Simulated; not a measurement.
**Question.** Ca (fcc (Cu type), Fm-3m) is relaxed with PBE in a plane-wave PAW code. What lattice parameters of the conventional cell result?

**Answer.** a = 5.526 Å.

Measured, for comparison: a (Å) 5.553 [static lattice; 0 K; as given in Gábor I. Csonka, John P. Perdew, Adrienn Ruzsinszky et al., Physical Review B (2009), arXiv:0903.4037] against 5.526. The calculation is for a static lattice.

The cell was relaxed with PBE under the symmetry of its start.

Potentials: the earlier of the program's two PAW sets.
